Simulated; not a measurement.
System: chalcopyrite AgInS2. Method: PBEsol (plane waves, PAW).

Numerical settings: plane-wave cutoff 520 eV, 8×8×8 k mesh, Fermi–Dirac smearing 0.01 eV, no spin polarisation, scalar-relativistic PAW data made under PBE.

Cell (relaxed at this level):

```
AgInS2
1.0
   -2.90084     2.90084     5.66970
    2.90084    -2.90084     5.66970
    2.90084     2.90084    -5.66970
Ag S In
2 4 2
Cartesian
  0.00000   0.00000   0.00000
  0.00000   2.90084   2.83485
  1.47591   1.45042   1.41743
  1.45042   4.32577  -1.41743
  1.42493   1.45042   7.08713
  1.45042  -1.42493   4.25228
  0.00000   0.00000   5.66970
  2.90084   0.00000   2.83485
```

### Question
Give the computed band gap.

### Answer

- band gap: 0.26 eV

Measured, for comparison: band gap 1.87 eV (temperature not stated, not corrected to a static lattice, direct or pseudo-direct at Γ; as tabulated in Ghosh et al. (2024), arXiv:2401.16805).

Spin–orbit coupling is not included.

The computed numbers hold no vibrational or temperature effects.

Computing time: about 80 core-seconds (a rough figure).

The program is a code for electronic structure.
